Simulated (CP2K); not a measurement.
# C4H10O (diethyl ether): a chain of runs

Aim: a structure relaxation (AM1), then the harmonic vibrations of C4H10O (diethyl ether). 

Program for the calculation: CP2K 2026.2.

3 further runs of the same task are left out: 2 that didn't finish, 1 set aside as unsound or not needed.

**The experiment to reproduce.**

CRC Handbook of Chemistry and Physics quotes, for the gas at 298.15 K: heat of formation -60.3 kcal/mol.

The runs below are set against these values where they give the same quantity.

### Step 1. The structure to begin with

C4H10O: 15 atoms, total charge 0, spin state singlet. As SMILES, `CCOCC`. The shape is that of a GFN2-xTB optimisation. This is one conformer, not always the lowest. The run starts from this shape.

Bond lengths: C1–C2 1.521 Å, C2–O3 1.411 Å, O3–C4 1.408 Å, C4–C5 1.529 Å, C1–H6 1.086 Å, C1–H7 1.087 Å, C1–H8 1.086 Å, C2–H9 1.100 Å, C2–H10 1.102 Å, C4–H11 1.093 Å, C4–H12 1.102 Å, C5–H13 1.087 Å, C5–H14 1.087 Å, C5–H15 1.087 Å. Some angles: C1–C2–O3 108.3°, C2–O3–C4 115.0°, O3–C4–C5 114.1°, C1–C2–H9 109.8°, C1–C2–H10 110.4°, O3–C2–H9 110.8°, O3–C2–H10 109.7°, C2–C1–H6 109.7°, C2–C1–H7 110.1°, C2–C1–H8 109.9°.

### Step 2. A geometry optimisation at AM1 (run 1)

Contents of qs.inp:

```
&GLOBAL
    PROJECT_NAME qs
    RUN_TYPE GEO_OPT
    PRINT_LEVEL LOW
&END GLOBAL

&MOTION
    &GEO_OPT
        OPTIMIZER BFGS
        MAX_ITER 100
        MAX_FORCE 1.0E-04
        RMS_FORCE 6.7E-05
    &END GEO_OPT
    &PRINT
        &TRAJECTORY
            &EACH
                GEO_OPT 1
            &END EACH
        &END TRAJECTORY
        &FORCES ON
            &EACH
                GEO_OPT 1
            &END EACH
        &END FORCES
        &RESTART OFF
        &END RESTART
        &RESTART_HISTORY OFF
        &END RESTART_HISTORY
    &END PRINT
&END MOTION

&FORCE_EVAL
    METHOD QS
    &DFT
        CHARGE 0
        MULTIPLICITY 1
        &QS
            METHOD AM1
            EPS_DEFAULT 1.0E-10
            &SE
                &COULOMB
                    CUTOFF [angstrom] 50
                    RC_RANGE [angstrom] 0
                &END COULOMB
                &EXCHANGE
                    CUTOFF [angstrom] 50
                    RC_RANGE [angstrom] 0
                &END EXCHANGE
            &END SE
        &END QS
        &POISSON
            PERIODIC NONE
            POISSON_SOLVER ANALYTIC
        &END POISSON
        &SCF
            SCF_GUESS ATOMIC
            EPS_SCF 1.0E-07
            MAX_SCF 100
            ADDED_MOS 2
            &DIAGONALIZATION
                ALGORITHM STANDARD
            &END DIAGONALIZATION
            &MIXING
                METHOD DIRECT_P_MIXING
                ALPHA 0.4
            &END MIXING
        &END SCF
        &PRINT
            &MOMENTS
                PERIODIC F
                REFERENCE COM
                MAX_MOMENT 1
            &END MOMENTS
            &MULLIKEN OFF
            &END MULLIKEN
            &HIRSHFELD OFF
            &END HIRSHFELD
        &END PRINT
    &END DFT
    &SUBSYS
        &CELL
            ABC [angstrom] 15 16.3 17
            PERIODIC NONE
        &END CELL
        &COORD
            C     -0.146070     1.576470    -1.757330
            C      0.278260     0.400390    -0.891990
            O     -0.798960     0.061310    -0.045600
            C     -0.602120    -1.094210     0.733780
            C      0.368100    -0.902840     1.899300
            H     -0.397220     2.424270    -1.126230
            H      0.661160     1.855610    -2.428950
            H     -1.023070     1.309740    -2.340320
            H      1.166010     0.673340    -0.302810
            H      0.541090    -0.464670    -1.522890
            H     -1.595000    -1.339370     1.120830
            H     -0.258750    -1.924790     0.096660
            H      0.067950    -0.040730     2.489650
            H      1.384150    -0.748020     1.544540
            H      0.354470    -1.786500     2.531360
        &END COORD
        &TOPOLOGY
            &CENTER_COORDINATES
            &END CENTER_COORDINATES
        &END TOPOLOGY
    &END SUBSYS
&END FORCE_EVAL
```

Run with:

```
OMP_NUM_THREADS=1 cp2k.psmp -i qs.inp > qs.out 2>&1
```

Log:

```text
CP2K| version string:                                       CP2K version 2026.2
[...]
 GLOBAL| Method name                                                        CP2K
[...]
 GLOBAL| Run type                                                        GEO_OPT
[...]
                             - Atoms:                                         15
[...]
                             - Spherical basis functions:                     30
[...]
 Number of electrons:                                                         32
[...]
     1 P_Mix/Diag. 0.40E+00    0.0     0.79076414       -26.1661616308 -2.62E+01
[...]
  *** SCF run converged in    21 steps ***
[...]
 ENERGY| Total FORCE_EVAL ( QS ) energy [hartree]            -35.675808048814382
[...]
 OPT| Step number                                                              0
[...]
 OPT| Total energy [hartree]                                      -35.6758080488
[...]
 OPT| Step number                                                             13
[...]
 OPT| Total energy [hartree]                                      -35.6819606699
[...]
 OPT| Step number                                                             14
[...]
 OPT| Total energy [hartree]                                      -35.6819613759
[...]
 ***                    GEOMETRY OPTIMIZATION COMPLETED                      ***
[...]
    10 DIIS/Diag.  0.33E-07    0.0     0.00000004       -35.6819613759 -2.42E-13
  *** SCF run converged in    10 steps ***
  Core-core repulsion energy [eV]:                           2637.78560808831116
  Core Hamiltonian energy [eV]:                             -1508.51033962557244
  Two-electron integral energy [eV]:                        -4200.46163243564934
  Electronic energy [eV]:                                   -3608.74115584339688
  Total energy [eV]:                                         -970.95554775508560
  Atomic reference energy [eV]:                               968.14521702584307
  Heat of formation [kcal/mol]:                               -64.80777133986234
[...]
 SE_DIPOLE| Moment [Debye]         -1.16698616       0.68063621       0.03226939
 SE_DIPOLE| Derivative [a.u.]       0.00000000       0.00000000       0.00000000
 ENERGY| Total FORCE_EVAL ( QS ) energy [hartree]            -35.681961375924075
[...]
```

It took 0.64 s on 1 thread of Arm Neoverse V1, shared host.

Steps, from the record of the run:

| step | energy from the first frame kept (eV) | largest force (eV/Å) |
| --- | --- | --- |
| 1 | 0.0000 | 0.5968 |
| 2 | -0.0093 | 0.2170 |
| 3 | -0.0122 | 0.1629 |
| 4 | -0.0134 | 0.0893 |
| 5 | -0.0141 | 0.0417 |
| 6 | -0.0143 | 0.0175 |
| 7 | -0.0146 | 0.0205 |
| 8 | -0.0147 | 0.0109 |
| 9 | -0.0148 | 0.0139 |
| 10 | -0.0149 | 0.0178 |
| 11 | -0.0151 | 0.0361 |
| 12 | -0.0153 | 0.0301 |
| 13 | -0.0154 | 0.0098 |
| 14 | -0.0154 | 0.0040 |
| 15 | -0.0154 | 0.0040 |

After the run. Bond lengths: C1–C2 1.511 Å, C2–O3 1.426 Å, O3–C4 1.421 Å, C4–C5 1.511 Å, C1–H6 1.116 Å, C1–H7 1.116 Å, C1–H8 1.116 Å, C2–H9 1.123 Å, C2–H10 1.123 Å, C4–H11 1.125 Å, C4–H12 1.123 Å, C5–H13 1.116 Å, C5–H14 1.116 Å, C5–H15 1.116 Å. Some angles: C1–C2–O3 106.8°, C2–O3–C4 113.6°, O3–C4–C5 112.5°, C1–C2–H9 111.0°, C1–C2–H10 111.1°, O3–C2–H9 109.4°, O3–C2–H10 109.7°, C2–C1–H6 110.4°, C2–C1–H7 109.4°, C2–C1–H8 110.4°.

### Step 3. The harmonic vibrations at AM1 (run 2)

Contents of molecule.xyz:

```xyz
15

C      7.463192     9.467233     6.716284
C      7.893917     8.291569     7.562491
O      6.788672     7.958467     8.400390
C      6.997612     6.788913     9.180788
C      7.969210     7.016137    10.315274
H      7.204007    10.338034     7.364443
H      8.295498     9.754658     6.031276
H      6.564220     9.202328     6.110247
H      8.778782     8.558371     8.199774
H      8.161864     7.409289     6.921242
H      5.971473     6.556898     9.578457
H      7.342064     5.943151     8.527531
H      7.668958     7.912705    10.908824
H      9.003025     7.181642     9.928415
H      7.978834     6.124552    10.986452
```

Contents of run.py:

```python
import numpy as np
from ase.io import read
from ase.calculators.cp2k import CP2K
from ase.vibrations import Vibrations
from ase.thermochemistry import IdealGasThermo

atoms = read("molecule.xyz")
atoms.set_cell([15.0, 16.4, 17.0])
atoms.center()
inp = """
&FORCE_EVAL
 METHOD QS
 &DFT
  CHARGE 0
  MULTIPLICITY 1
  &QS
   METHOD AM1
   EPS_DEFAULT 1.0E-10
   &SE
    &COULOMB
     CUTOFF [angstrom] 50
     RC_RANGE [angstrom] 0
    &END COULOMB
    &EXCHANGE
     CUTOFF [angstrom] 50
     RC_RANGE [angstrom] 0
    &END EXCHANGE
   &END SE
  &END QS
  # no periodic images
  &POISSON
   PERIODIC NONE
   POISSON_SOLVER ANALYTIC
  &END POISSON
  &SCF
   SCF_GUESS ATOMIC
   EPS_SCF 1.0E-08
   MAX_SCF 100
   ADDED_MOS 2
   &DIAGONALIZATION
    ALGORITHM STANDARD
   &END DIAGONALIZATION
   &MIXING
    METHOD DIRECT_P_MIXING
    ALPHA 0.4
   &END MIXING
  &END SCF
  &PRINT
   &MOMENTS
    PERIODIC F
    REFERENCE COM
    MAX_MOMENT 1
   &END MOMENTS
   &MULLIKEN OFF
   &END MULLIKEN
   &HIRSHFELD OFF
   &END HIRSHFELD
  &END PRINT
 &END DFT
 &SUBSYS
 &END SUBSYS
&END FORCE_EVAL
"""
calc = CP2K(command="cp2k.psmp -s", label="molecule", inp=inp, basis_set=None, basis_set_file=None, potential_file=None, pseudo_potential=None, xc=None, cutoff=None, max_scf=None, charge=None, uks=False,
            force_eval_method=None, print_level="LOW", poisson_solver=None, stress_tensor=False)
atoms.calc = calc
energy = atoms.get_potential_energy()
print(f"energy {energy:.6f} eV")
vib = Vibrations(atoms, delta=0.005)
vib.run()
vib.summary()
modes = vib.get_energies()[-39:]
thermo = IdealGasThermo(vib_energies=modes, potentialenergy=energy, atoms=atoms, geometry="nonlinear", symmetrynumber=1, spin=0, ignore_imag_modes=True)
thermo.get_gibbs_energy(temperature=500, pressure=101325.0)
```

Run with:

```
OMP_NUM_THREADS=1 python run.py
```

Log:

```text
energy -970.955548 eV
---------------------
  #    meV     cm^-1
---------------------
  0    0.9i      7.6i
  1    0.5i      3.8i
  2    0.2i      2.0i
  3    0.0i      0.0i
  4    0.0       0.1
  5    0.0       0.4
  6    4.8      38.9
  7   10.5      84.5
  8   15.3     123.7
  9   21.3     171.6
 10   39.2     316.5
 11   49.9     402.8
 12   71.6     577.2
 13  105.1     847.8
 14  105.9     854.4
 15  120.6     972.9
 16  128.7    1038.2
 17  142.9    1152.4
 18  143.3    1155.9
 19  148.8    1200.1
 20  150.2    1211.4
 21  153.1    1234.8
 22  154.7    1248.1
 23  165.2    1332.8
 24  170.4    1374.6
 25  171.3    1381.3
 26  171.8    1385.6
[... 5 lines of this table left out ...]
 32  177.3    1430.2
 33  179.1    1444.5
 34  180.9    1459.0
 35  374.4    3019.5
 36  375.6    3029.7
 37  380.3    3067.3
 38  380.7    3070.6
 39  380.7    3070.9
 40  380.8    3071.6
 41  382.7    3086.5
 42  383.7    3094.7
 43  391.9    3160.8
 44  392.0    3162.1
---------------------
Zero-point energy: 3.737 eV
Enthalpy components at T = 500.00 K:
===============================
Enthalpy components at T = 500.00 K:
===============================
E_pot               -970.956 eV
E_ZPE                  3.737 eV
Cv_trans (0->T)        0.065 eV
Cv_rot (0->T)          0.065 eV
Cv_vib (0->T)          0.316 eV
-------------------------------
U                   -966.773 eV
===============================
(C_v -> C_p)           0.043 eV
-------------------------------
H                   -966.730 eV
===============================

Entropy components at T = 500.00 K and P = 101325.0 Pa:
=================================================
{"":15s}{"S":13s}     {"T*S:13s}
S_trans (1 bar)    0.0017961 eV/K        0.898 eV
S_rot              0.0011857 eV/K        0.593 eV
S_elec             0.0000000 eV/K        0.000 eV
S_vib              0.0012988 eV/K        0.649 eV
S (1 bar -> P)    -0.0000011 eV/K       -0.001 eV
-------------------------------------------------
S                  0.0042796 eV/K        2.140 eV
=================================================

Free energy components at T = 500.00 K and P = 101325.0 Pa:
=======================
    H       -966.730 eV
 -T*S         -2.140 eV
-----------------------
    G       -968.870 eV
=======================
```

molecule.out, shortened:

```text
CP2K| version string:                                       CP2K version 2026.2
[...]
 GLOBAL| Method name                                                        CP2K
[...]
 GLOBAL| Run type                                                   ENERGY_FORCE
[...]
 *** WARNING in qs_kind_types.F:2264 :: Information provided in the input ***
 *** file regarding BASIS for KIND <C> will be ignored!                   ***
 *** WARNING in qs_kind_types.F:2264 :: Information provided in the input ***
 *** file regarding BASIS for KIND <O> will be ignored!                   ***
 *** WARNING in qs_kind_types.F:2264 :: Information provided in the input ***
 *** file regarding BASIS for KIND <H> will be ignored!                   ***
[...]
 SE_DIPOLE| Moment [Debye]         -1.16733474       0.68060213       0.03547426
 SE_DIPOLE| Derivative [a.u.]       0.00000000       0.00000000       0.00000000
 ENERGY| Total FORCE_EVAL ( QS ) energy [hartree]            -35.681936982796159
[...]
 Number of electrons:                                                         32
[...]
     1 P_Mix/Diag. 0.40E+00    0.0     0.01047884       -35.6815263228 -3.57E+01
[...]
    20 DIIS/Diag.  0.25E-07    0.0     0.00000
```

Wall time 5.1 s (1 thread of Arm Neoverse V1, shared host).

### Step 4. Summary of results

| quantity | value |
| --- | --- |
| run 1, AM1: total energy at the end | -35.68196 Eh |
| run 1, AM1: dipole moment | 1.35 D |
| run 1, AM1: heat of formation | -64.8 kcal/mol |
| run 2, AM1: lowest harmonic wavenumber | 39 cm⁻¹ |
| run 2, AM1: highest harmonic wavenumber | 3162 cm⁻¹ |
| run 2, AM1: zero-point energy | 360.6 kJ/mol |
| run 2, AM1: ideal-gas entropy at 500 K (symmetry number 1 as used) | 98.7 cal/(mol K) |

The optimisation (run 1, AM1) took 14 steps. The measured heat of formation at 298 K is -60.3 kcal/mol (CRC Handbook of Chemistry and Physics); the method is off by -4.6 kcal/mol. All 39 modes (run 2, AM1) are real, so the shape is a minimum at this level.
